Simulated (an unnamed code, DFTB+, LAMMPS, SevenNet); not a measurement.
**Ladder of methods for the equilibrium lattice constant a of 2H MoS₂**

Reference value: 3.16 Å (measured, 300 K, no zero-point or thermal correction; as tabulated in arXiv:1605.07067).

```csv
level (code),value (Å)
REBO MoS.rebomos (LAMMPS),3.166
DFTB cp2k-nonscc (DFTB+),3.270
SevenNet-l3i5,3.189
LDA (unnamed code),3.122
PBE (unnamed code),___
revPBE (unnamed code),3.203
RPBE (unnamed code),3.210
PBEsol-D3(BJ) (unnamed code),___
rVV10 (unnamed code),3.215
r²SCAN-D4 (unnamed code),___
HSE06 (unnamed code),___
PBE0-D4 (unnamed code),3.122
```

### Question
Some entries are withheld; supply them.

### Answer

- PBE (unnamed code), value (Å): 3.185
- PBEsol-D3(BJ) (unnamed code), value (Å): 3.109
- r²SCAN-D4 (unnamed code), value (Å): 3.174
- HSE06 (unnamed code), value (Å): 3.150

Differences against the reference: REBO MoS.rebomos +0.19 %, DFTB cp2k-nonscc +3.48 %, SevenNet-l3i5 +0.92 %, LDA -1.20 %, PBE +0.79 %, revPBE +1.36 %, RPBE +1.58 %, PBEsol-D3(BJ) -1.61 %, rVV10 +1.74 %, r²SCAN-D4 +0.44 %, HSE06 -0.32 %, PBE0-D4 -1.20 %.

The reference is not for a static lattice or low temperature, so close values are not ranked against it. Off by more than 1.25 %, or 1.75 % on the side where a correction would as a rule narrow the miss (bounds picked here): DFTB cp2k-nonscc (+3.48 %), rVV10 (+1.74 %), RPBE (+1.58 %), revPBE (+1.36 %).

The reference isn't brought to a static lattice, while the calculations are for one, so the differences are not the levels' errors alone. The crystal itself was run without spin with LDA, PBE, revPBE, RPBE, PBEsol-D3(BJ), rVV10, r²SCAN-D4, HSE06; a magnetic state was not tried in these runs. DFTB cp2k-nonscc: this tight-binding set is not self-consistent in the charges. SevenNet-l3i5: it was trained on PBE and PBE+U data, and like PBE it sets the layers too far apart (c is 14.66 Å, with PBE 14.80 Å). LDA: LDA has no dispersion term either, though it tends to give short spacings of layers, chains or molecules. PBE, revPBE, RPBE, HSE06: for a layered or molecular solid the relaxed cell lies over 5 % above the published volume, where the minimum can be shallow. PBE, revPBE, RPBE, HSE06: the cell comes from a level without a dispersion term, which matters for the spacing of layers, chains or molecules. Cutoffs and k meshes differ between the levels. The unnamed code's density-functional and Hartree–Fock values are scalar-relativistic unless marked +SOC, with PAW data made under PBE.

Empirical potentials (REBO MoS.rebomos) are fitted to chosen data: where that held the value shown, agreement is built in, and what lay outside the fit can be far off. Machine-learned potentials (SevenNet-l3i5) are trained on DFT data: a solid inside that data is no test of them.

Differences are worked out from the printed values.
